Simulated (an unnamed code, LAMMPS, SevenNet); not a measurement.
# Rock-salt BaO, bulk modulus B0

Reference value: 74.1 GPa (measured, 300 K, no zero-point or thermal correction; as tabulated in Santana et al. (2016), arXiv:1608.06321).

Problem. What do ionic model bush1994, ionic model lewis1985c, SevenNet-l3i5, LDA, PBE, PBE+SOC, PBEsol, PBEsol+SOC, B3LYP (VWN-RPA form), HSE06, PBE0, Hartree–Fock give, and how far is each from the reference?

Solution. 
```csv
level (code),value (GPa),cell (Å³/atom),difference (%)
"ionic model bush1994 (shell model, LAMMPS)",106,20.74,+43
"ionic model lewis1985c (shell model, LAMMPS)",77.4,21.11,+4.5
SevenNet-l3i5,68.9,22.09,-7.0
LDA (unnamed code),85.9,20.06,+15.9
PBE (unnamed code),69.1,21.65,-6.7
PBE+SOC (unnamed code),69.1,21.64,-6.7
PBEsol (unnamed code),77.8,20.68,+5.0
PBEsol+SOC (unnamed code),77.8,20.68,+5.0
B3LYP (VWN-RPA form) (unnamed code),70.5,21.95,-4.9
HSE06 (unnamed code),75.4,21.16,+1.8
PBE0 (unnamed code),75.9,21.15,+2.4
Hartree–Fock (unnamed code),72.6,22.38,-2.0
```

The reference is not for a static lattice or low temperature, so close values are not ranked against it. Off by more than 20 %, or 28 % on the side where a correction would as a rule narrow the miss (bounds picked here): ionic model bush1994 (+43 %).

The reference isn't brought to a static lattice, while the calculations are for one, so the differences are not the levels' errors alone. A static lattice is as a rule stiffer than a warm one, by over a tenth in soft solids.  Each level is taken at its own relaxed cell. Cutoffs and k meshes differ between the levels. The unnamed code's density-functional and Hartree–Fock values are scalar-relativistic unless marked +SOC, with PAW data made under PBE.

Empirical potentials (ionic model bush1994, ionic model lewis1985c) are fitted to chosen data: where that held the value shown, agreement is built in, and what lay outside the fit can be far off. Machine-learned potentials (SevenNet-l3i5) are trained on DFT data: a solid inside that data is no test of them.

Differences are worked out from the printed values.

The unnamed code is a quantum-chemistry and plane-wave program.
